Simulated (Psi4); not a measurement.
**H2O (water): HSE06/aug-cc-pVTZ**

Aim: the vertical electron affinity of H2O (water) at HSE06/aug-cc-pVTZ, from 2 runs. The job is set up through a Python script.

The results are computed with Psi4 1.11.

**Experimental background.**

NIST CCCBDB quotes, for the gas: dipole moment 1.85 D.

How close the calculation comes is told below.

### Step 1. The system as given

H2O: 3 atoms, total charge 0, spin state singlet. SMILES: `O`. The shape is that of a PBE0-D4/def2-TZVP optimisation.

Bond lengths: O1–H2 0.960 Å, O1–H3 0.960 Å. Angles: H2–O1–H3 105.1°.

### Step 2. Energy and forces at HSE06/aug-cc-pVTZ

Contents of run.py:

```python
import psi4

psi4.set_memory('1600 MB')
psi4.set_num_threads(1)
psi4.set_output_file('h2o.out', False)

molecule = psi4.geometry("""
0 1
O
H 1 0.959561
H 1 0.959519 2 105.05009
symmetry c1
""")

psi4.set_options({
    'basis': 'aug-cc-pVTZ',
    'puream': True,
    'e_convergence': 1e-09,
    'd_convergence': 1e-08,
    'scf_type': 'pk',
    'dft_radial_points': 99,
    'dft_spherical_points': 590,
})

e_tot, wfn = psi4.gradient("HSE06", molecule=molecule, return_wfn=True)
psi4.oeprop(wfn, "QUADRUPOLE", "DIPOLE", "MAYER_INDICES")
print('gradient / Eh bohr^-1')
print(e_tot.np.round(6))
print(f'energy = {wfn.energy():.10f} Eh')
```

Command:

```console
$ python run.py
```

h2o.out:

```text
[...]
  Running in c1 symmetry.
[...]
  Nuclear repulsion =    9.171301060888933
[...]
  Multiplicity = 1
[...]
  Nalpha       = 5
  Nbeta        = 5
[...]
    Number of basis functions: 92
[...]
   @RKS iter   1:   -76.21331227179387   -2.14885e-01   7.74139e-03 ADIIS/DIIS
[...]
   @RKS iter   9:   -76.38695789055227    4.53326e-12   3.66401e-10 DIIS
[...]
    Orbital Energies [Eh]
    ---------------------
    Doubly Occupied:
       1A    -19.198934     2A     -1.028229     3A     -0.536191
       4A     -0.394220     5A     -0.318333
[...]
  @RKS Final Energy:   -76.38695789055227
   => Energetics <=
    Nuclear Repulsion Energy =              9.1713010608889327
    One-Electron Energy =                -123.0019090236849451
    Two-Electron Energy =                  44.6186064475185020
    DFT Exchange-Correlation Energy =      -7.1749563752747667
    Empirical Dispersion Energy =           0.0000000000000000
    VV10 Nonlocal Energy =                  0.0000000000000000
    Total Energy =                        -76.3869578905522673
[...]
  -Total Gradient:
     Atom            X                  Y                   Z
    ------   -----------------  -----------------  -----------------
       1        0.000510834116     0.000435319562    -0.000000000000
       2        0.000249951996    -0.000915289954     0.000000000000
       3       -0.000776804173     0.000467718446     0.000000000000
[...]
 Multipole Moments:
 ------------------------------------------------------------------------------------
     Multipole            Electronic (a.u.)      Nuclear  (a.u.)        Total (a.u.)
 ------------------------------------------------------------------------------------
 L = 1.  Multiply by 2.5417464519 to convert [e a0] to [Debye]
 Dipole X            :          0.1931337           -0.7711998           -0.5780661
 Dipole Y            :          0.1480808           -0.5912620           -0.4431812
 Dipole Z            :          0.0000000            0.0000000            0.0000000
 Magnitude           :                                                    0.7284024
 L = 2.  Multiply by 1.3450342976 to convert [e a0^2] to [Debye ang]
 Quadrupole XX       :         -6.9538526            2.8189796           -4.1348730
 Quadrupole XY       :          0.3530278           -1.0139113           -0.6608835
[...]
```

The script printed:

```text
gradient / Eh bohr^-1
[[ 0.000511  0.000435 -0.      ]
 [ 0.00025  -0.000915  0.      ]
 [-0.000777  0.000468  0.      ]]
energy = -76.3869578906 Eh
```

It took 31 s on 1 thread of Intel Xeon Platinum 8259CL at 2.50GHz (Skylake/Cascade Lake), shared host; peak memory 0.89 GiB.

### Step 3. The doublet anion, same level

Contents of h2o.xyz:

```xyz
3
H2O
O     -0.302700     0.200200    -0.140600
H      0.466500     0.548400     0.315300
H     -0.163800    -0.748600    -0.174700
```

Contents of job.py:

```python
import psi4

psi4.set_memory('1600 MB')
psi4.set_num_threads(1)
psi4.core.set_output_file('output.dat', False)

with open('h2o.xyz') as f:
    atoms = ''.join(f.readlines()[2:])
m = psi4.geometry('-1 2\n' + atoms + 'symmetry c1\nno_reorient\nno_com')

psi4.set_options({
    'basis': 'aug-cc-pVTZ',
    'reference': 'uks',
    'puream': True,
    'e_convergence': 1e-09,
    'd_convergence': 1e-08,
    'scf_type': 'pk',
    'dft_radial_points': 99,
    'dft_spherical_points': 590,
    'maxiter': 100,
})

energy_value, wavefunction = psi4.gradient("HSE06", return_wfn=True)
psi4.oeprop(wavefunction, "DIPOLE", "WIBERG_LOWDIN_INDICES", "LOWDIN_CHARGES")
print('gradient / Eh bohr^-1')
print(energy_value.np.round(6))
print(f'energy = {wavefunction.energy():.10f} Eh')
```

Command:

```console
$ python job.py
```

output.dat:

```text
[...]
  Running in c1 symmetry.
[...]
  Nuclear repulsion =    9.171300754468179
[...]
  Multiplicity = 2
[...]
  Nalpha       = 6
  Nbeta        = 5
[...]
    Number of basis functions: 92
[...]
   @UKS iter   1:   -76.08959935735312   -9.11718e-02   8.72595e-03 ADIIS/DIIS
[...]
   @UKS iter  12:   -76.36925964623620   -1.62004e-12   5.01462e-09 DIIS
[...]
   @S^2 Observed:                7.501085879E-01
[...]
    Orbital Energies [Eh]
    ---------------------
    Alpha Occupied:
       1A    -19.028217     2A     -0.858033     3A     -0.365817
       4A     -0.227433     5A     -0.150024     6A      0.066503
    Alpha Virtual:
       7A      0.091023     8A      0.176751     9A      0.207857
      10A      0.216675    11A      0.226491    12A      0.270149
      13A      0.295249    14A      0.316982    15A      0.350180
      16A      0.354930    17A      0.416624    18A      0.454235
      19A      0.476452    20A      0.606896    21A      0.665418
      22A      0.716425    23A      0.733683    24A      0.740182
      25A      0.842138    26A      0.860790    27A      0.876006
[...]
  @UKS Final Energy:   -76.36925964623620
   => Energetics <=
    Nuclear Repulsion Energy =              9.1713007544681791
    One-Electron Energy =                -124.6767689142406397
    Two-Electron Energy =                  46.3886882651518562
    DFT Exchange-Correlation Energy =      -7.2524797516155886
    Empirical Dispersion Energy =           0.0000000000000000
    VV10 Nonlocal Energy =                  0.0000000000000000
    Total Energy =                        -76.3692596462362019
[...]
  -Total Gradient:
     Atom            X                  Y                   Z
    ------   -----------------  -----------------  -----------------
       1        0.007723637688    -0.005145273382     0.003583265011
       2       -0.005261447212    -0.000349936134    -0.002884603694
       3       -0.002450547148     0.005487503443    -0.000693253773
[...]
 Multipole Moments:
 ------------------------------------------------------------------------------------
     Multipole            Electronic (a.u.)      Nuclear  (a.u.)        Total (a.u.)
 ------------------------------------------------------------------------------------
 L = 1.  Multiply by 2.5417464519 to convert [e a0] to [Debye]
 Dipole X            :          3.8884998           -4.0041407           -0.1156409
 Dipole Y            :         -2.5719059            2.6482622            0.0763563
 Dipole Z            :          1.8061403           -1.8598685           -0.0537282
 Magnitude           :                                                    0.1486265
[...]
```

The script printed:

```text
gradient / Eh bohr^-1
[[ 0.007724 -0.005145  0.003583]
 [-0.005261 -0.00035  -0.002885]
 [-0.002451  0.005488 -0.000693]]
energy = -76.3692596462 Eh
```

It took 42 s on 1 thread of Intel Xeon Platinum 8259CL at 2.50GHz (Skylake/Cascade Lake), shared host; peak memory 0.89 GiB.

### Step 4. Summary of results

At HSE06/aug-cc-pVTZ:

| quantity | value |
| --- | --- |
| singlet H2O: total energy | -76.38696 Eh |
| singlet H2O: dipole moment | 1.85 D |
| singlet H2O: HOMO energy | -8.66 eV |
| singlet H2O: LUMO energy | -0.61 eV |
| singlet H2O: HOMO–LUMO gap | 8.05 eV |
| singlet H2O: largest force on an atom | 0.049 eV/Å |
| doublet anion: total energy | -76.36926 Eh |
| doublet anion: HOMO energy (highest over α and β) | 1.81 eV |
| doublet anion: LUMO energy (lowest over α and β) | 2.48 eV |
| doublet anion: ⟨S²⟩ | 0.750 |
| doublet anion: largest force on an atom | 0.512 eV/Å |
| vertical electron affinity (to the doublet anion) | -0.482 eV |

**Reading.** The anion lies 0.48 eV (11.1 kcal/mol) above the neutral: the electron isn't bound at this level, and such a value depends on the basis. At HSE06/aug-cc-pVTZ: Experiment gives 1.85 D for the dipole moment (NIST CCCBDB), so the computed value is within 0.01 D. The HOMO (doublet anion) lies at positive energy, 1.81 eV; only total energies tell whether the electron is bound.
